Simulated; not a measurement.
# Na2− (doublet): correlated methods under varied settings at distance Na1–Na2 = 4.247 Å

Aim: run Na2− (doublet) at one geometry under a spread of methods and options, and see what each costs and gives.

The runs use an electronic-structure code, Gaussian basis; the settings change from run to run.

51 further runs of the same task are left out: 22 for a known fault of the program, 25 that didn't finish, 4 set aside as unsound or not needed. Runs told in other sessions of the task aren't counted.

## (1) The system

The geometry derives from a PBE0/def2-TZVPD stationary point (not a proven minimum). One bond is set to the value named and the two fragments are kept rigid.

2 atoms, charge -1, spin multiplicity 2.

Atoms are counted from 1 here; the program's logs count them from 0.

No contacts short enough for the rule that draws bonds.

## (2) NEVPT2(3,10)/def2-SVP

File in.yaml:

```yaml
crystal:
  periodic: [false, false, false]
  atoms:
    - {symbol: Na, position_ang: [0.000000, 0.000000, 0.000000]}
    - {symbol: Na, position_ang: [0.000000, 0.000000, 4.247000]}
basis:
  gaussian: {orbitals: def2-SVP}
total_charge: -1
magnetization: {spin_polarized: false, initial_magnetization: 1}
correlation: {method: sc_nevpt2, electrons: outside_noble_gas, active_space: {window: {electrons: 3, orbitals: 10}}}
```

Launch:

```sh
$ dft run in.yaml --threads 1 --pin off --events-out ev --progress --plain --max-ram 2393MiB
```

What it wrote:

```text
Functional definition: HF
  name "HF"
  cite "Fock, Z. Phys. 61, 126 (1930) doi:10.1007/BF01340294"
  parent pbe
  exchange = exact_x
  correlation = 0
270 factors; integrals over basis functions are off by at most 8.3e-4 eV
mean field evaluation 1: about -8805.1277 eV, gradient 6.9e-1 eV
mean field evaluation 2: about -8805.1518 eV, gradient 6.6e-1 eV
mean field evaluation 4: about -8805.1655 eV, gradient 1.7e-1 eV
mean field evaluation 8: about -8805.1666 eV, gradient 4.8e-5 eV
mean field evaluation 16: about -8805.2068 eV, gradient 3.3e-1 eV
mean field evaluation 32: about -8805.1666 eV, gradient 1.2e-6 eV
mean field evaluation 64: about -8805.2120 eV, gradient 3.8e-1 eV
mean field -8805.22113803 eV, -323.5859084295 hartree, gradient 5.0e-6 eV, S^2 0.750000; 8 other end points of the search recorded, 0 dependent functions left out
reference -8805.16664563 eV, -323.5839058705 hartree; 12, 11 occupied and 18, 19 virtual orbitals, 270 factors
state -8806.14649691 eV, -323.6199147409 hartree
state -8806.14649691 eV, -323.6199147409 hartree; corrected -8806.15904335 eV, -323.6203758142 hartree
Total energy: -8806.15904335 eV, -323.6203758142 hartree
```

Run time: 0.78 s. Hardware: 1 thread of Arm Neoverse V1, shared host.

From the report: 75 determinants; active occupations 1.79, 0.97, 0.10, 0.04, 0.04, 0.02, 0.02, 0.01, 0.01, 0.00.

## (3) CCSDT(Q)/B on UHF/STO-3G

File in.yaml:

```yaml
crystal:
  periodic: [false, false, false]
  atoms:
    - {symbol: Na, position_ang: [0.000000, 0.000000, 0.000000]}
    - {symbol: Na, position_ang: [0.000000, 0.000000, 4.247000]}
basis:
  gaussian: {orbitals: STO-3G}
total_charge: -1
magnetization: {spin_polarized: true, initial_magnetization: 1}
correlation: {method: ccsdt_q_b, electrons: outside_noble_gas}
```

The command is unchanged.

What it wrote (excerpt; [...] marks lines left out):

```text
Functional definition: HF
  name "HF"
  cite "Fock, Z. Phys. 61, 126 (1930) doi:10.1007/BF01340294"
  parent pbe
[...]
263 factors; integrals over basis functions are off by at most 2.5e-8 eV
[...]
mean field -8675.33201771 eV, -318.8125712996 hartree, gradient 4.9e-7 eV, S^2 0.754312; 9 other end points of the search recorded, 0 dependent functions left out
determinant -8675.33201771 eV, -318.8125712996 hartree, with singles and doubles -8676.22531221 eV, -318.8453992671 hartree
determinant -8675.32285190 eV, -318.8122344621 hartree, with singles and doubles -8676.19444390 eV, -318.8442648776 hartree
determinant -8674.92937054 eV, -318.7977742889 hartree, with singles and doubles -8675.82538892 eV, -318.8307023573 hartree
determinant -8675.33201771 eV, -318.8125712996 hartree, with singles and doubles -8676.22463557 eV, -318.8453744008 hartree
determinant -8675.32285190 eV, -318.8122344621 hartree, with singles and doubles -8676.21779103 eV, -318.8451228688 hartree
determinant -8674.92937054 eV, -318.7977742889 hartree, with singles and doubles -8675.86054719 eV, -318.8319943997 hartree
10 core orbitals not correlated: weight in the atoms' cores, before any rotation towards them, 1.000 or more for the frozen orbitals, at most 0.000 for the correlated occupied ones
reference -8675.33201771 eV, -318.8125712996 hartree; 2, 1 occupied and 6, 7 virtual orbitals, 263 factors
second order -0.52437382 eV of doubles, -0.00000000 eV of singles
cycle   1  -0.68486857 eV  change   -2.3e-1 eV  update   5.4e-2
[...]
cycle  18  -0.89311709 eV  change    2.1e-7 eV  update   6.4e-8
perturbative correction 0.00000000 eV, 0.0000000000 hartree
WARN: these amplitudes may be one of several solutions (largest doubles amplitude 0.11, level shift 2.41 eV)
Total energy: -8676.22513480 eV, -318.8453927471 hartree
```

It took 1.2 s on 1 thread of Arm Neoverse V1, shared host.

From the report: ⟨S²⟩ of the determinant 0.754 (pure doublet: 0.75); correlation -0.8931 eV; T1 0.009; largest double amplitude 0.11. The report flags that the cluster equations may have other roots.

## (4) CCSD/6-31++G**

File in.yaml:

```yaml
crystal:
  periodic: [false, false, false]
  atoms:
    - {symbol: Na, position_ang: [0.000000, 0.000000, 0.000000]}
    - {symbol: Na, position_ang: [0.000000, 0.000000, 4.247000]}
basis:
  gaussian: {orbitals: "6-31++G**"}
total_charge: -1
magnetization: {spin_polarized: true, initial_magnetization: 1}
hamiltonian: {xc: {name: PBE}}
correlation: {method: ccsd, electrons: all, diis_vectors: 4}
```

Same command.

What it wrote (excerpt; [...] marks lines left out):

```text
Functional definition: PBE
  name "PBE"
  cite "Perdew, Burke & Ernzerhof, Phys. Rev. Lett. 77, 3865 (1996) doi:10.1103/PhysRevLett.77.3865"
  parent pbe
[...]
382 factors; integrals over basis functions are off by at most 3.8e-4 eV
[...]
mean field -8825.81316320 eV, -324.3426513966 hartree, gradient 3.5e-6 eV, S^2 0.795053; 17 other end points of the search recorded, 0 dependent functions left out
reference -8807.90891892 eV, -323.6846825553 hartree; 12, 11 occupied and 34, 35 virtual orbitals, 382 factors
second order -0.68934820 eV of doubles, -0.16853910 eV of singles
cycle   1  -0.96904560 eV  change   -1.1e-1 eV  update   8.1e-2
[...]
cycle  13  -1.10760848 eV  change    9.8e-6 eV  update   2.0e-5
Total energy: -8809.01652740 eV, -323.7253864161 hartree
```

It took 21 s on 1 thread of Arm Neoverse V1, shared host.

From the report: ⟨S²⟩ of the determinant 0.795 (pure doublet: 0.75); correlation -1.1076 eV; T1 0.015; largest double amplitude 0.12. The orbitals are Kohn-Sham ones, so correlation energy and T1 don't compare with those on Hartree-Fock orbitals.

## (5) CCSD(T) on ROHF/aug-cc-pVDZ

File in.yaml:

```yaml
crystal:
  periodic: [false, false, false]
  atoms:
    - {symbol: Na, position_ang: [0.000000, 0.000000, 0.000000]}
    - {symbol: Na, position_ang: [0.000000, 0.000000, 4.247000]}
basis:
  gaussian: {orbitals: aug-cc-pVDZ}
total_charge: -1
magnetization: {spin_polarized: false, initial_magnetization: 1}
correlation: {method: ccsd_t, electrons: outside_noble_gas}
output: {forces: true}
```

Same command.

What it wrote (excerpt; [...] marks lines left out):

```text
Functional definition: HF
  name "HF"
  cite "Fock, Z. Phys. 61, 126 (1930) doi:10.1007/BF01340294"
  parent pbe
[...]
506 factors; integrals over basis functions are off by at most 4.8e-4 eV
[...]
mean field -8808.63135306 eV, -323.7112315201 hartree, gradient 8.6e-6 eV, S^2 0.750000; 33 other end points of the search recorded, 0 dependent functions left out
[...]
determinant -8808.63135306 eV, -323.7112315201 hartree, with singles and doubles -8809.53222656 eV, -323.7443380106 hartree
determinant -8808.56411359 eV, -323.7087605153 hartree, with singles and doubles -8809.56183189 eV, -323.7454259865 hartree
determinant -8807.86179455 eV, -323.6829507665 hartree, with singles and doubles -8808.71212957 eV, -323.7142000022 hartree
determinant -8807.84935548 eV, -323.6824936392 hartree, with singles and doubles -8808.74133072 eV, -323.7152731247 hartree
[...]
determinant -8808.56411359 eV, -323.7087605153 hartree, with singles and doubles -8809.53366272 eV, -323.7443907887 hartree
10 core orbitals not correlated: weight in the atoms' cores, before any rotation towards them, 1.000 or more for the frozen orbitals, at most 0.000 for the correlated occupied ones
reference -8808.56411359 eV, -323.7087605153 hartree; 2, 1 occupied and 42, 43 virtual orbitals, 506 factors
second order -0.61942135 eV of doubles, -0.05618425 eV of singles
cycle   1  -0.96954913 eV  change   7.1e-10 eV  update   1.5e-6
[...]
cycle   4  -0.96954862 eV  change    1.8e-8 eV  update   2.1e-7
perturbative correction -0.03432494 eV, -0.0012614183 hartree
[...]
Total energy: -8809.56798716 eV, -323.7456521883 hartree
Atom 0 at     0.000000     0.000000     0.000000 Å, force    -0.000000     0.000000     0.141541 eV/Å
Atom 1 at     0.000000     0.000000     4.247000 Å, force     0.000000    -0.000000    -0.141541 eV/Å
Dipole moment:     0.000000     0.000000    -0.000000 e Å
```

Wall time 15 s (1 thread of Arm Neoverse V1, shared host).

From the report: correlation -1.0039 eV; T1 0.068; largest double amplitude 0.12.

## (6) NEVPT2(3,5)/6-31G*

File in.yaml:

```yaml
crystal:
  periodic: [false, false, false]
  atoms:
    - {symbol: Na, position_ang: [0.000000, 0.000000, 0.000000]}
    - {symbol: Na, position_ang: [0.000000, 0.000000, 4.247000]}
basis:
  gaussian: {orbitals: "6-31G*"}
total_charge: -1
magnetization: {spin_polarized: false, initial_magnetization: 1}
correlation: {method: sc_nevpt2, electrons: outside_noble_gas, active_space: {window: {electrons: 3, orbitals: 5}}}
```

Launched as before.

What it wrote (excerpt; [...] marks lines left out):

```text
Functional definition: HF
  name "HF"
  cite "Fock, Z. Phys. 61, 126 (1930) doi:10.1007/BF01340294"
  parent pbe
[...]
318 factors; integrals over basis functions are off by at most 4.1e-4 eV
[...]
mean field -8807.89951843 eV, -323.6843370937 hartree, gradient 2.4e-6 eV, S^2 0.750000; 8 other end points of the search recorded, 0 dependent functions left out
reference -8807.82252736 eV, -323.6815077240 hartree; 12, 11 occupied and 26, 27 virtual orbitals, 318 factors
state -8808.58126279 eV, -323.7093907366 hartree
state -8808.58126279 eV, -323.7093907366 hartree; corrected -8808.68952863 eV, -323.7133694328 hartree
state -8808.55144304 eV, -323.7082948812 hartree
state -8808.55144304 eV, -323.7082948812 hartree; corrected -8808.68991681 eV, -323.7133836984 hartree
state -8808.55144304 eV, -323.7082948812 hartree; corrected -8808.68991681 eV, -323.7133836984 hartree
WARN: the results are in doubt because another end's mean lies 0.030 eV lower, and its corrected mean 0.000 eV higher
Total energy: -8808.68991681 eV, -323.7133836984 hartree
In doubt: another end's mean lies 0.030 eV lower, and its corrected mean 0.000 eV higher
```

It took 2.8 s on 1 thread of Arm Neoverse V1, shared host.

From the report: 24 determinants; active occupations 1.78, 0.98, 0.15, 0.04, 0.04. Mind the lines of doubt at the end of the log.

## (7) BCCD on ROHF/def2-TZVP

File in.yaml:

```yaml
crystal:
  periodic: [false, false, false]
  atoms:
    - {symbol: Na, position_ang: [0.000000, 0.000000, 0.000000]}
    - {symbol: Na, position_ang: [0.000000, 0.000000, 4.247000]}
basis:
  gaussian: {orbitals: def2-TZVP}
total_charge: -1
magnetization: {spin_polarized: false, initial_magnetization: 1}
correlation: {method: bccd, electrons: outside_noble_gas, diis_vectors: 4}
accuracy: high
```

Launched as before.

What it wrote (excerpt; [...] marks lines left out):

```text
Functional definition: HF
  name "HF"
  cite "Fock, Z. Phys. 61, 126 (1930) doi:10.1007/BF01340294"
  parent pbe
[...]
1011 factors; integrals over basis functions are off by at most 3.4e-9 eV
[...]
mean field -8808.53893321 eV, -323.7078351534 hartree, gradient 1.9e-8 eV, S^2 0.750000; 19 other end points of the search recorded, 0 dependent functions left out
[...]
determinant -8808.53893321 eV, -323.7078351534 hartree, with singles and doubles -8809.45027193 eV, -323.7413262336 hartree
determinant -8808.47064971 eV, -323.7053257811 hartree, with singles and doubles -8809.47985594 eV, -323.7424134258 hartree
determinant -8807.59470834 eV, -323.6731355292 hartree, with singles and doubles -8808.71773505 eV, -323.7144059996 hartree
determinant -8807.22663973 eV, -323.6596092575 hartree, with singles and doubles -8808.32772908 eV, -323.7000735446 hartree
[...]
determinant -8805.12681046 eV, -323.5824419550 hartree, with singles and doubles -8806.48874726 eV, -323.6324922092 hartree
determinant -8805.07663259 eV, -323.5805979523 hartree, with singles and doubles -8806.20591361 eV, -323.6220982646 hartree
determinant -8808.53893321 eV, -323.7078351534 hartree, with singles and doubles -8809.45263081 eV, -323.7414129209 hartree
determinant -8808.47064971 eV, -323.7053257811 hartree, with singles and doubles -8809.45593731 eV, -323.7415344325 hartree
10 core orbitals not correlated: weight in the atoms' cores, before any rotation towards them, 1.000 or more for the frozen orbitals, at most 0.000 for the correlated occupied ones
reference -8808.47064971 eV, -323.7053257811 hartree; 2, 1 occupied and 52, 53 virtual orbitals, 1011 factors
second order -0.61023505 eV of doubles, -0.06000296 eV of singles
cycle   1  -0.99611571 eV  change   -1.1e-2 eV  update   9.3e-3
[...]
cycle  28  -0.99358063 eV  change   4.6e-11 eV  update  3.2e-10
Total energy: -8809.46423034 eV, -323.7418391956 hartree
```

Wall time 21 s (1 thread of Arm Neoverse V1, shared host); peak memory 0.32 GiB.

From the report: correlation -0.9936 eV; largest double amplitude 0.15.

## (8) MRCISD+Q(relaxed)(1,6)/STO-3G

File in.yaml:

```yaml
crystal:
  periodic: [false, false, false]
  atoms:
    - {symbol: Na, position_ang: [0.000000, 0.000000, 0.000000]}
    - {symbol: Na, position_ang: [0.000000, 0.000000, 4.247000]}
basis:
  gaussian: {orbitals: STO-3G}
total_charge: -1
magnetization: {spin_polarized: false, initial_magnetization: 1}
correlation: {method: fic_mrcisd_q_relaxed, electrons: outside_noble_gas, active_space: {window: {electrons: 1, orbitals: 6}}}
```

The command is unchanged.

What it wrote (excerpt; [...] marks lines left out):

```text
Functional definition: HF
  name "HF"
  cite "Fock, Z. Phys. 61, 126 (1930) doi:10.1007/BF01340294"
  parent pbe
[...]
165 factors; integrals over basis functions are off by at most 4.6e-5 eV
[...]
mean field -8675.31971834 eV, -318.8121193062 hartree, gradient 3.1e-6 eV, S^2 0.750000; 8 other end points of the search recorded, 0 dependent functions left out
reference -8675.29081307 eV, -318.8110570571 hartree; 12, 11 occupied and 6, 7 virtual orbitals, 165 factors
state -8675.31971834 eV, -318.8121193062 hartree
contracted CI cycle   1: correlation 0.00000000 eV, 0.0000000000 hartree, residual 4.25e0 eV
contracted CI cycle   2: correlation -0.84800287 eV, -0.0311635306 hartree, residual 1.07e0 eV
contracted CI cycle   3: correlation -0.89278254 eV, -0.0328091533 hartree, residual 3.30e-1 eV
contracted CI cycle   4: correlation -0.89779284 eV, -0.0329932783 hartree, residual 9.25e-2 eV
contracted CI cycle   5: correlation -0.89838326 eV, -0.0330149759 hartree, residual 3.48e-2 eV
contracted CI cycle   6: correlation -0.89864448 eV, -0.0330245755 hartree, residual 5.43e-2 eV
contracted CI cycle   7: correlation -0.89895498 eV, -0.0330359863 hartree, residual 1.48e-2 eV
contracted CI cycle   8: correlation -0.89896650 eV, -0.0330364095 hartree, residual 5.37e-3 eV
contracted CI cycle   9: correlation -0.89896860 eV, -0.0330364866 hartree, residual 1.59e-3 eV
contracted CI cycle  10: correlation -0.89896877 eV, -0.0330364928 hartree, residual 5.49e-4 eV
contracted CI cycle  11: correlation -0.89896878 eV, -0.0330364934 hartree, residual 7.76e-5 eV
state -8675.31971834 eV, -318.8121193062 hartree; corrected -8676.26231267 eV, -318.8467590089 hartree
WARN: 5 active orbitals are nearly empty or full. The corrections depend on them more than the energy does, and are more stable in an active space without them
Total energy: -8676.26231267 eV, -318.8467590089 hartree
```

Run time: 0.84 s. Hardware: 1 thread of Arm Neoverse V1, shared host.

From the report: 2 determinants; active occupations 1.00, 0.00, 0.00, 0.00, 0.00, 0.00. The report marks this result as in doubt.

## (9) BCCD(T) on UHF/def2-TZVP

File in.yaml:

```yaml
crystal:
  periodic: [false, false, false]
  atoms:
    - {symbol: Na, position_ang: [0.000000, 0.000000, 0.000000]}
    - {symbol: Na, position_ang: [0.000000, 0.000000, 4.247000]}
basis:
  gaussian: {orbitals: def2-TZVP}
total_charge: -1
magnetization: {spin_polarized: true, initial_magnetization: 1}
correlation: {method: bccd_t, electrons: outside_noble_gas}
accuracy: high
output: {forces: true}
```

Launched as before.

What it wrote (excerpt; [...] marks lines left out):

```text
Functional definition: HF
  name "HF"
  cite "Fock, Z. Phys. 61, 126 (1930) doi:10.1007/BF01340294"
  parent pbe
[...]
1011 factors; integrals over basis functions are off by at most 3.4e-9 eV
[...]
mean field -8808.81183049 eV, -323.7178639433 hartree, gradient 3.8e-8 eV, S^2 1.199681; 21 other end points of the search recorded, 0 dependent functions left out
determinant -8808.81183049 eV, -323.7178639433 hartree, with singles and doubles -8809.46816167 eV, -323.7419836694 hartree
determinant -8808.55859675 eV, -323.7085577751 hartree, with singles and doubles -8809.32693682 eV, -323.7367937518 hartree
determinant -8807.67862258 eV, -323.6762193207 hartree, with singles and doubles -8808.70260108 eV, -323.7138498368 hartree
determinant -8807.39944573 eV, -323.6659597609 hartree, with singles and doubles -8808.20023383 eV, -323.6953881806 hartree
[...]
determinant -8808.55859675 eV, -323.7085577751 hartree, with singles and doubles -8809.40951586 eV, -323.7398284757 hartree
10 core orbitals not correlated: weight in the atoms' cores, before any rotation towards them, 1.000 or more for the frozen orbitals, at most 0.000 for the correlated occupied ones
reference -8808.81183049 eV, -323.7178639433 hartree; 2, 1 occupied and 52, 53 virtual orbitals, 1011 factors
second order -0.29619465 eV of doubles, -0.00000000 eV of singles
cycle   1  -0.69223716 eV  change   -2.8e-2 eV  update   3.6e-2
[...]
cycle  31  -0.65262594 eV  change  -1.6e-11 eV  update  1.9e-10
perturbative correction -0.02108529 eV, -0.0007748701 hartree
[...]
Total energy: -8809.48554172 eV, -323.7426223743 hartree
Atom 0 at     0.000000     0.000000     0.000000 Å, force     0.000000     0.000000     0.137240 eV/Å
Atom 1 at     0.000000     0.000000     4.247000 Å, force    -0.000000    -0.000000    -0.137240 eV/Å
Dipole moment:     0.000000     0.000000     0.000000 e Å
```

Run time: 27 s. Hardware: 1 thread of Arm Neoverse V1, shared host; peak memory 0.52 GiB.

From the report: ⟨S²⟩ of the determinant 1.200 (pure doublet: 0.75); correlation -0.6737 eV; largest double amplitude 0.15.

## (10) BCCD/def2-SVPD

File in.yaml:

```yaml
crystal:
  periodic: [false, false, false]
  atoms:
    - {symbol: Na, position_ang: [0.000000, 0.000000, 0.000000]}
    - {symbol: Na, position_ang: [0.000000, 0.000000, 4.247000]}
basis:
  gaussian: {orbitals: def2-SVPD}
total_charge: -1
magnetization: {spin_polarized: false, initial_magnetization: 1}
hamiltonian: {xc: {name: B3LYP}}
correlation: {method: bccd, electrons: outside_noble_gas}
output: {forces: true}
```

Same command.

What it wrote (excerpt; [...] marks lines left out):

```text
Functional definition: B3LYP
  name "B3LYP"
  cite "Stephens, Devlin, Chabalowski & Frisch, J. Phys. Chem. 98, 11623 (1994) doi:10.1021/j100096a001"
  cite "Becke, Phys. Rev. A 38, 3098 (1988) doi:10.1103/PhysRevA.38.3098"
  cite "Lee, Yang & Parr, Phys. Rev. B 37, 785 (1988) doi:10.1103/PhysRevB.37.785"
  cite "Vosko, Wilk & Nusair, Can. J. Phys. 58, 1200 (1980) doi:10.1139/p80-159"
[...]
318 factors; integrals over basis functions are off by at most 7.5e-4 eV
[...]
mean field -8830.15104332 eV, -324.5020655507 hartree, gradient 6.2e-7 eV, S^2 0.750000; 8 other end points of the search recorded, 0 dependent functions left out
[...]
10 core orbitals not correlated: weight in the atoms' cores, before any rotation towards them, 1.000 or more for the frozen orbitals, at most 0.000 for the correlated occupied ones
reference -8805.07860563 eV, -323.5806704603 hartree; 2, 1 occupied and 24, 25 virtual orbitals, 318 factors
second order -0.60577145 eV of doubles, -0.12789464 eV of singles
cycle   1  -0.95931929 eV  change   -2.2e-1 eV  update   9.6e-2
[...]
cycle  15  -1.08937717 eV  change   -8.8e-8 eV  update   1.6e-7
[...]
Total energy: -8806.16798280 eV, -323.6207043330 hartree
Atom 0 at     0.000000     0.000000     0.000000 Å, force    -0.000000     0.000000     0.138670 eV/Å
Atom 1 at     0.000000     0.000000     4.247000 Å, force    -0.000000     0.000000    -0.138670 eV/Å
Dipole moment:    -0.000000    -0.000000     0.000001 e Å
```

Run time: 12 s. Hardware: 1 thread of Arm Neoverse V1, shared host.

From the report: correlation -1.0894 eV; largest double amplitude 0.14.

## (11) The runs in one table

 † marks a result that the program doubts.

```tsv
level	correlated	functions	energy (eV)	time
NEVPT2(3,10)/def2-SVP	outside noble gas	30	-8806.1590	0.78 s
CCSDT(Q)/B on UHF/STO-3G †	outside noble gas	18	-8676.2251	1.2 s
CCSD/6-31++G** (on PBE orbitals)	all	46	-8809.0165	21 s
CCSD(T) on ROHF/aug-cc-pVDZ	outside noble gas	54	-8809.5680	15 s
NEVPT2(3,5)/6-31G* †	outside noble gas	38	-8808.6899	2.8 s
BCCD on ROHF/def2-TZVP	outside noble gas	64	-8809.4642	21 s
MRCISD+Q(relaxed)(1,6)/STO-3G †	outside noble gas	18	-8676.2623	0.84 s
BCCD(T) on UHF/def2-TZVP	outside noble gas	64	-8809.4855	27 s
BCCD/def2-SVPD (on B3LYP orbitals)	outside noble gas	36	-8806.1680	12 s
```

## (12) Summary of results

```
quantity                           value
    runs                               9
quickest   NEVPT2(3,10)/def2-SVP, 0.78 s
 slowest  BCCD(T) on UHF/def2-TZVP, 27 s
```

What this shows: Total energies in different bases, with other cores or another treatment of relativity can't be set against each other. BCCD(T) on UHF/def2-TZVP took 34 times as long as NEVPT2(3,10)/def2-SVP; the jobs differ in more than the method.
